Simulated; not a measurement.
# AlPNH (triplet): one geometry, many settings at a displaced geometry (v2), part 2 of 2

Gaussian basis; the settings change from run to run. Earlier steps stand in the parts before.

### 6 CCSD(T) on ROHF/cc-pVDZ

in.yaml reads:

```yaml
crystal:
  periodic: [false, false, false]
  atoms:
    - {symbol: Al, position_ang: [0.069180, -0.103007, 1.718151]}
    - {symbol: N, position_ang: [-0.095694, 0.093250, -0.031001]}
    - {symbol: P, position_ang: [-0.019073, 0.010695, -1.568612]}
    - {symbol: H, position_ang: [0.064035, 1.132906, 2.640714]}
basis:
  gaussian: {orbitals: cc-pVDZ}
magnetization: {spin_polarized: false, initial_magnetization: 2}
hamiltonian: {pseudopotentials: {relativity: none}}
correlation: {method: ccsd_t, electrons: valence}
output: {forces: true}
```

Started as:

```console
> dft run in.yaml --threads 1 --pin off --events-out ev --progress --plain --max-ram 2393MiB
```

Output:

```text
Functional definition: HF
  name "HF"
  cite "Fock, Z. Phys. 61, 126 (1930) doi:10.1007/BF01340294"
  parent pbe
  exchange = exact_x
  correlation = 0
552 factors; integrals over basis functions are off by at most 9.9e-4 eV
mean field evaluation 1: about -17347.6107 eV, gradient 3.2e1 eV
mean field evaluation 2: about -17347.6169 eV, gradient 3.2e1 eV
mean field evaluation 4: about -17350.8801 eV, gradient 4.2e0 eV
mean field evaluation 8: about -17351.1062 eV, gradient 2.2e-1 eV
mean field evaluation 16: about -17348.1260 eV, gradient 3.2e1 eV
mean field evaluation 32: about -17351.1082 eV, gradient 2.4e-3 eV
mean field evaluation 64: about -17351.1072 eV, gradient 1.5e-1 eV
mean field evaluation 96: about -17348.1580 eV, gradient 3.6e0 eV
mean field evaluation 128: about -17345.8649 eV, gradient 1.7e-1 eV
mean field evaluation 160: about -17346.9505 eV, gradient 9.0e0 eV
mean field evaluation 192: about -17350.8134 eV, gradient 1.5e-1 eV
mean field evaluation 224: about -17346.7653 eV, gradient 5.5e-1 eV
mean field evaluation 256: about -17348.0851 eV, gradient 1.2e-1 eV
mean field evaluation 288: about -17345.7806 eV, gradient 1.1e0 eV
mean field -17351.10815136 eV, -637.6414635590 hartree, gradient 3.0e-6 eV, S^2 2.000000; 9 other end points of the search recorded, 0 dependent functions left out
mean field evaluation 320: about -17350.8423 eV, gradient 3.7e0 eV
mean field evaluation 352: about -17350.0671 eV, gradient 4.6e0 eV
determinant -17351.10815136 eV, -637.6414635590 hartree, with singles and doubles -17360.26128394 eV, -637.9778349772 hartree
determinant -17350.80445107 eV, -637.6303027790 hartree, with singles and doubles -17359.80379417 eV, -637.9610225382 hartree
determinant -17348.08293188 eV, -637.5302887935 hartree, with singles and doubles -17357.36424960 eV, -637.8713709289 hartree
determinant -17347.79871087 eV, -637.5198438643 hartree, with singles and doubles -17357.57709439 eV, -637.8791928303 hartree
determinant -17351.10815136 eV, -637.6414635590 hartree, with singles and doubles -17360.26279629 eV, -637.9778905548 hartree
determinant -17350.80445107 eV, -637.6303027790 hartree, with singles and doubles -17359.80346099 eV, -637.9610102939 hartree
mean field evaluation 384: about -17351.1042 eV, gradient 5.2e-1 eV
11 core orbitals not correlated: weight in the atoms' cores, before any rotation towards them, 1.000 or more for the frozen orbitals, at most 0.000 for the correlated occupied ones
reference -17351.10815136 eV, -637.6414635590 hartree; 8, 6 occupied and 36, 38 virtual orbitals, 552 factors
second order -8.45769706 eV of doubles, -0.08595895 eV of singles
cycle   1  -9.15464617 eV  change   -1.2e-6 eV  update   3.3e-6
cycle   2  -9.15465092 eV  change   -4.7e-6 eV  update   2.3e-6
cycle   3  -9.15465012 eV  change    7.9e-7 eV  update   1.4e-6
cycle   4  -9.15464840 eV  change    1.7e-6 eV  update   6.8e-7
cycle   5  -9.15464813 eV  change    2.7e-7 eV  update   3.3e-7
cycle   6  -9.15464808 eV  change    4.5e-8 eV  update   1.7e-7
cycle   7  -9.15464813 eV  change   -4.8e-8 eV  update   7.3e-8
perturbative correction -0.40676136 eV, -0.0149482042 hartree
the calculation of the forces begins
Total energy: -17360.66956085 eV, -637.9928388767 hartree
Atom 0 at     0.069180    -0.103007     1.718151 Å, force     0.064506    -0.817402     0.812575 eV/Å
Atom 1 at    -0.095694     0.093250    -0.031001 Å, force    -0.036058     0.210363     0.475481 eV/Å
Atom 2 at    -0.019073     0.010695    -1.568612 Å, force    -0.007993    -0.054625    -1.711458 eV/Å
Atom 3 at     0.064035     1.132906     2.640714 Å, force    -0.020456     0.661663     0.423402 eV/Å
Dipole moment:     0.037810    -0.073858    -0.094974 e Å
```

Wall time 75 s (1 thread of Intel Xeon at 2.50GHz, shared host).

From the report: correlation -9.5614 eV; T1 0.037; largest double amplitude 0.07.

### 7 BCCD on ROHF/6-31G

Changes to in.yaml since step 6:

```diff
@@ -8,6 +8,4 @@
 basis:
-  gaussian: {orbitals: cc-pVDZ}
+  gaussian: {orbitals: 6-31G}
 magnetization: {spin_polarized: false, initial_magnetization: 2}
-hamiltonian: {pseudopotentials: {relativity: none}}
-correlation: {method: ccsd_t, electrons: valence}
-output: {forces: true}
+correlation: {method: bccd, electrons: outside_noble_gas}
```

Same command.

Output:

```text
Functional definition: HF
  name "HF"
  cite "Fock, Z. Phys. 61, 126 (1930) doi:10.1007/BF01340294"
  parent pbe
  exchange = exact_x
  correlation = 0
442 factors; integrals over basis functions are off by at most 1.5e-4 eV
mean field evaluation 1: about -17344.6566 eV, gradient 3.1e1 eV
mean field evaluation 2: about -17344.6642 eV, gradient 3.1e1 eV
mean field evaluation 4: about -17347.8414 eV, gradient 3.8e0 eV
mean field evaluation 8: about -17348.0753 eV, gradient 2.3e-1 eV
mean field evaluation 16: about -17344.8104 eV, gradient 3.4e1 eV
mean field evaluation 32: about -17348.0773 eV, gradient 1.0e-3 eV
mean field evaluation 64: about -17348.0771 eV, gradient 6.8e-2 eV
mean field evaluation 96: about -17345.1359 eV, gradient 2.3e-2 eV
mean field evaluation 128: about -17345.0354 eV, gradient 1.1e-1 eV
mean field evaluation 160: about -17342.1532 eV, gradient 4.1e0 eV
mean field evaluation 192: about -17345.3848 eV, gradient 4.0e0 eV
mean field evaluation 224: about -17344.7554 eV, gradient 4.6e-2 eV
mean field evaluation 256: about -17343.9032 eV, gradient 7.0e-4 eV
mean field evaluation 288: about -17342.7970 eV, gradient 8.9e-1 eV
mean field -17348.07729808 eV, -637.5300817554 hartree, gradient 2.2e-6 eV, S^2 2.000000; 10 other end points of the search recorded, 0 dependent functions left out
mean field evaluation 320: about -17348.3808 eV, gradient 1.4e-2 eV
mean field evaluation 352: about -17348.0395 eV, gradient 4.9e0 eV
determinant -17348.07729808 eV, -637.5300817554 hartree, with singles and doubles -17353.81093990 eV, -637.7407892059 hartree
determinant -17347.72217453 eV, -637.5170312056 hartree, with singles and doubles -17353.23509795 eV, -637.7196274045 hartree
determinant -17345.13594033 eV, -637.4219888516 hartree, with singles and doubles -17351.39472222 eV, -637.6519948437 hartree
determinant -17345.03537244 eV, -637.4182930501 hartree, with singles and doubles -17350.82296522 eV, -637.6309831615 hartree
determinant -17344.75526220 eV, -637.4079991884 hartree, with singles and doubles -17351.29580161 eV, -637.6483595786 hartree
11 core orbitals not correlated: weight in the atoms' cores, before any rotation towards them, 1.000 or more for the frozen orbitals, at most 0.000 for the correlated occupied ones
reference -17348.07729808 eV, -637.5300817554 hartree; 8, 6 occupied and 18, 20 virtual orbitals, 442 factors
second order -5.37038227 eV of doubles, -0.03967140 eV of singles
cycle   1  -5.68385682 eV  change    5.0e-2 eV  update   2.7e-2
cycle   2  -5.70059310 eV  change   -1.7e-2 eV  update   1.3e-2
cycle   3  -5.70597407 eV  change   -5.4e-3 eV  update   6.3e-3
cycle   4  -5.69938868 eV  change    6.6e-3 eV  update   4.4e-3
cycle   5  -5.70139320 eV  change   -2.0e-3 eV  update   2.7e-3
cycle   6  -5.70120028 eV  change    1.9e-4 eV  update   9.4e-4
cycle   7  -5.70164193 eV  change   -4.4e-4 eV  update   3.8e-4
cycle   8  -5.70181867 eV  change   -1.8e-4 eV  update   2.4e-4
cycle   9  -5.70179736 eV  change    2.1e-5 eV  update   1.8e-4
cycle  10  -5.70178433 eV  change    1.3e-5 eV  update   1.5e-4
cycle  11  -5.70181907 eV  change   -3.5e-5 eV  update   1.2e-4
cycle  12  -5.70177544 eV  change    4.4e-5 eV  update   8.7e-5
cycle  13  -5.70181120 eV  change   -3.6e-5 eV  update   5.1e-5
cycle  14  -5.70178760 eV  change    2.4e-5 eV  update   2.4e-5
cycle  15  -5.70179056 eV  change   -3.0e-6 eV  update   1.1e-5
WARN: the results are in doubt because among natural orbitals full CI differs from the method by -0.089 eV
Total energy: -17353.77908865 eV, -637.7396186938 hartree
In doubt: among natural orbitals full CI differs from the method by -0.089 eV
```

Wall time 25 s (1 thread of Intel Xeon at 2.50GHz, shared host).

From the report: correlation -5.7018 eV; largest double amplitude 0.06. The program marks this result as in doubt; its last lines say why.

### 8 CCSD(T) on ROHF/6-31G

Changes to in.yaml since step 7:

```diff
@@ -10,2 +10,3 @@
 magnetization: {spin_polarized: false, initial_magnetization: 2}
-correlation: {method: bccd, electrons: outside_noble_gas}
+correlation: {method: ccsd_t, electrons: outside_noble_gas}
+accuracy: high
```

The command is unchanged.

Output:

```text
Functional definition: HF
  name "HF"
  cite "Fock, Z. Phys. 61, 126 (1930) doi:10.1007/BF01340294"
  parent pbe
  exchange = exact_x
  correlation = 0
829 factors; integrals over basis functions are off by at most 3.9e-9 eV
mean field evaluation 1: about -17344.6556 eV, gradient 3.1e1 eV
mean field evaluation 2: about -17344.6643 eV, gradient 3.1e1 eV
mean field evaluation 4: about -17347.8416 eV, gradient 3.8e0 eV
mean field evaluation 8: about -17348.0757 eV, gradient 2.3e-1 eV
mean field evaluation 16: about -17348.0776 eV, gradient 2.6e-8 eV
mean field evaluation 32: about -17348.0776 eV, gradient 4.7e-3 eV
mean field evaluation 64: about -17346.0965 eV, gradient 6.4e0 eV
mean field evaluation 96: about -17345.6525 eV, gradient 6.4e0 eV
mean field evaluation 128: about -17345.1097 eV, gradient 1.7e0 eV
mean field evaluation 160: about -17342.6776 eV, gradient 6.0e0 eV
mean field evaluation 192: about -17347.7226 eV, gradient 4.9e-2 eV
mean field evaluation 224: about -17344.7643 eV, gradient 5.2e-1 eV
mean field evaluation 256: about -17343.9027 eV, gradient 3.8e-2 eV
mean field evaluation 288: about -17343.4114 eV, gradient 1.2e0 eV
mean field evaluation 320: about -17343.3454 eV, gradient 7.5e-1 eV
mean field evaluation 352: about -17345.0357 eV, gradient 5.6e-4 eV
mean field -17348.07764373 eV, -637.5300944577 hartree, gradient 2.6e-8 eV, S^2 2.000000; 10 other end points of the search recorded, 0 dependent functions left out
mean field evaluation 384: about -17348.0376 eV, gradient 3.9e0 eV
determinant -17348.07764373 eV, -637.5300944577 hartree, with singles and doubles -17353.81127712 eV, -637.7408015986 hartree
determinant -17347.72252324 eV, -637.5170440205 hartree, with singles and doubles -17353.23543837 eV, -637.7196399145 hartree
determinant -17345.13628795 eV, -637.4220016265 hartree, with singles and doubles -17351.39506581 eV, -637.6520074706 hartree
determinant -17345.03572935 eV, -637.4183061661 hartree, with singles and doubles -17350.82328602 eV, -637.6309949508 hartree
determinant -17344.75563757 eV, -637.4080129831 hartree, with singles and doubles -17351.29619051 eV, -637.6483738704 hartree
11 core orbitals not correlated: weight in the atoms' cores, before any rotation towards them, 1.000 or more for the frozen orbitals, at most 0.000 for the correlated occupied ones
reference -17348.07764373 eV, -637.5300944577 hartree; 8, 6 occupied and 18, 20 virtual orbitals, 829 factors
second order -5.37040554 eV of doubles, -0.03967114 eV of singles
cycle   1  -5.73209416 eV  change    1.5e-3 eV  update   4.0e-3
cycle   2  -5.73358521 eV  change   -1.5e-3 eV  update   3.0e-3
cycle   3  -5.73141255 eV  change    2.2e-3 eV  update   1.4e-3
cycle   4  -5.73376423 eV  change   -2.4e-3 eV  update   8.4e-4
cycle   5  -5.73519899 eV  change   -1.4e-3 eV  update   3.5e-4
cycle   6  -5.73541155 eV  change   -2.1e-4 eV  update   2.1e-4
cycle   7  -5.73539469 eV  change    1.7e-5 eV  update   1.8e-4
cycle   8  -5.73532782 eV  change    6.7e-5 eV  update   1.4e-4
cycle   9  -5.73532231 eV  change    5.5e-6 eV  update   8.7e-5
cycle  10  -5.73536981 eV  change   -4.8e-5 eV  update   4.5e-5
cycle  11  -5.73534936 eV  change    2.0e-5 eV  update   2.7e-5
cycle  12  -5.73534454 eV  change    4.8e-6 eV  update   1.2e-5
cycle  13  -5.73534341 eV  change    1.1e-6 eV  update   5.7e-6
cycle  14  -5.73534647 eV  change   -3.1e-6 eV  update   2.7e-6
cycle  15  -5.73534698 eV  change   -5.1e-7 eV  update   1.2e-6
cycle  16  -5.73534634 eV  change    6.5e-7 eV  update   4.0e-7
cycle  17  -5.73534606 eV  change    2.7e-7 eV  update   1.7e-7
cycle  18  -5.73534606 eV  change    1.5e-9 eV  update   8.7e-8
cycle  19  -5.73534611 eV  change   -4.5e-8 eV  update   5.0e-8
cycle  20  -5.73534522 eV  change    8.9e-7 eV  update   1.7e-7
cycle  21  -5.73534519 eV  change    2.9e-8 eV  update   7.0e-8
cycle  22  -5.73534509 eV  change    1.0e-7 eV  update   3.2e-8
cycle  23  -5.73534508 eV  change    6.9e-9 eV  update   1.6e-8
cycle  24  -5.73534508 eV  change   -4.8e-9 eV  update   1.0e-8
cycle  25  -5.73534508 eV  change  -4.0e-10 eV  update   6.9e-9
cycle  26  -5.73534509 eV  change   -2.6e-9 eV  update   4.5e-9
cycle  27  -5.73534509 eV  change    1.2e-9 eV  update   2.9e-9
cycle  28  -5.73534508 eV  change    1.2e-9 eV  update   1.7e-9
cycle  29  -5.73534508 eV  change   6.1e-10 eV  update  8.7e-10
perturbative correction -0.22904613 eV, -0.0084172902 hartree
Total energy: -17354.04203495 eV, -637.7492817921 hartree
```

It took 36 s on 1 thread of Intel Xeon at 2.50GHz, shared host.

From the report: correlation -5.9644 eV; T1 0.041; largest double amplitude 0.09.

### 9 HF/6-31G*

Changes to in.yaml since step 8:

```diff
@@ -8,5 +8,5 @@
 basis:
-  gaussian: {orbitals: 6-31G}
-magnetization: {spin_polarized: false, initial_magnetization: 2}
-correlation: {method: ccsd_t, electrons: outside_noble_gas}
-accuracy: high
+  gaussian: {orbitals: "6-31G*"}
+magnetization: {spin_polarized: true, initial_magnetization: 2}
+hamiltonian: {xc: hf}
+output: {forces: true, orbitals: {seedname: orbitals}}
```

Same command.

Output:

```text
Functional definition: HF
  name "HF"
  cite "Fock, Z. Phys. 61, 126 (1930) doi:10.1007/BF01340294"
  parent pbe
  exchange = exact_x
  correlation = 0
501 factors; integrals over basis functions are off by at most 6.7e-4 eV
mean field evaluation 1: about -17345.8703 eV, gradient 2.5e1 eV
mean field evaluation 2: about -17345.9135 eV, gradient 2.5e1 eV
mean field evaluation 4: about -17349.9431 eV, gradient 3.8e0 eV
mean field evaluation 8: about -17350.4724 eV, gradient 6.0e-1 eV
mean field evaluation 16: about -17350.5499 eV, gradient 7.0e-5 eV
mean field evaluation 32: about -17350.4382 eV, gradient 4.2e-1 eV
mean field evaluation 64: about -17350.4856 eV, gradient 3.7e-1 eV
mean field evaluation 96: about -17348.3276 eV, gradient 2.1e0 eV
mean field evaluation 128: about -17350.3066 eV, gradient 1.2e0 eV
mean field evaluation 160: about -17350.5472 eV, gradient 1.5e-1 eV
mean field evaluation 192: about -17330.0608 eV, gradient 2.4e1 eV
mean field -17350.54989283 eV, -637.6209479365 hartree, gradient 2.3e-5 eV, S^2 2.302209; 5 other end points of the search recorded, 0 dependent functions left out
the calculation of the forces begins
reference -17350.54989283 eV, -637.6209479365 hartree; 19, 17 occupied and 36, 38 virtual orbitals, 501 factors
Total energy: -17350.54989283 eV, -637.6209479365 hartree
Atom 0 at     0.069180    -0.103007     1.718151 Å, force    -0.029034    -0.640376    -0.156772 eV/Å
Atom 1 at    -0.095694     0.093250    -0.031001 Å, force     0.103928     0.030408     0.403087 eV/Å
Atom 2 at    -0.019073     0.010695    -1.568612 Å, force    -0.056104     0.012670    -0.607307 eV/Å
Atom 3 at     0.064035     1.132906     2.640714 Å, force    -0.018790     0.597298     0.360992 eV/Å
Dipole moment:     0.048019    -0.100454     0.097372 e Å
```

Wall time 16 s (1 thread of Intel Xeon at 2.50GHz, shared host).

From the report: ⟨S²⟩ of the determinant 2.302 (pure triplet: 2.00).

### 10 MP2 on UHF/cc-pVDZ

Changes to in.yaml since step 9:

```diff
@@ -8,5 +8,4 @@
 basis:
-  gaussian: {orbitals: "6-31G*"}
+  gaussian: {orbitals: cc-pVDZ}
 magnetization: {spin_polarized: true, initial_magnetization: 2}
-hamiltonian: {xc: hf}
-output: {forces: true, orbitals: {seedname: orbitals}}
+correlation: {method: mp2, electrons: outside_noble_gas}
```

Same command.

Output:

```text
Functional definition: HF
  name "HF"
  cite "Fock, Z. Phys. 61, 126 (1930) doi:10.1007/BF01340294"
  parent pbe
  exchange = exact_x
  correlation = 0
552 factors; integrals over basis functions are off by at most 9.9e-4 eV
mean field evaluation 1: about -17347.0888 eV, gradient 2.4e1 eV
mean field evaluation 2: about -17347.0950 eV, gradient 2.4e1 eV
mean field evaluation 4: about -17350.8423 eV, gradient 3.7e0 eV
mean field evaluation 8: about -17351.3180 eV, gradient 4.5e-1 eV
mean field evaluation 16: about -17351.3794 eV, gradient 3.6e-4 eV
mean field evaluation 32: about -17351.3647 eV, gradient 6.1e-1 eV
mean field evaluation 64: about -17349.5987 eV, gradient 1.1e1 eV
mean field -17351.37941050 eV, -637.6514321484 hartree, gradient 2.5e-6 eV, S^2 2.285079; 8 other end points of the search recorded, 0 dependent functions left out
11 core orbitals not correlated: weight in the atoms' cores, before any rotation towards them, 1.000 or more for the frozen orbitals, at most 0.000 for the correlated occupied ones
reference -17351.37941050 eV, -637.6514321484 hartree; 8, 6 occupied and 36, 38 virtual orbitals, 552 factors
second order -7.79995787 eV of doubles, -0.00000000 eV of singles
Total energy: -17359.17936837 eV, -637.9380753132 hartree
```

Run time: 13 s. Hardware: 1 thread of Intel Xeon at 2.50GHz, shared host.

From the report: ⟨S²⟩ of the determinant 2.285 (pure triplet: 2.00).

### 11 The runs in one table

Where basis and cores are those of an earlier UCCSDT(Q)/cc-pVDZ run (-17360.7574 eV), and the state is the same kind, the miss against it is given. † marks a result that the program doubts.

```tsv
level	correlated	functions	energy (eV)	from UCCSDT(Q) (meV)	time
BCCD(T) on ROHF/6-31G	outside noble gas	37	-17354.0431		25 s
BCCD(T) on ROHF/cc-pVDZ	outside noble gas	55	-17360.6742	83.2	36 s
CCSD on ROHF/cc-pVDZ	outside noble gas	55	-17360.2628	494.6	30 s
CCSDT(Q)/B/STO-3G (on PBE orbitals)	valence	24	-17151.5955		63 s
CCSD(T) on ROHF/cc-pVDZ	valence	55	-17360.6696		75 s
BCCD on ROHF/6-31G †	outside noble gas	37	-17353.7791		25 s
CCSD(T) on ROHF/6-31G	outside noble gas	37	-17354.0420		36 s
HF/6-31G*		55	-17350.5499		16 s
MP2 on UHF/cc-pVDZ	outside noble gas	55	-17359.1794	1578.0	13 s
```

### 12 Summary of results

The summary covers parts 1 to 2.

| quantity | value |
| --- | --- |
| runs | 9 |
| quickest | MP2 on UHF/cc-pVDZ, 13 s |
| slowest | CCSD(T) on ROHF/cc-pVDZ, 75 s |

In words: Total energies in different bases, with other cores or another treatment of relativity can't be set against each other. CCSD(T) on ROHF/cc-pVDZ took 6 times as long as MP2 on UHF/cc-pVDZ; the jobs differ in more than the method. Among the correlated runs with a miss given, it spans +83 to +1578 meV.
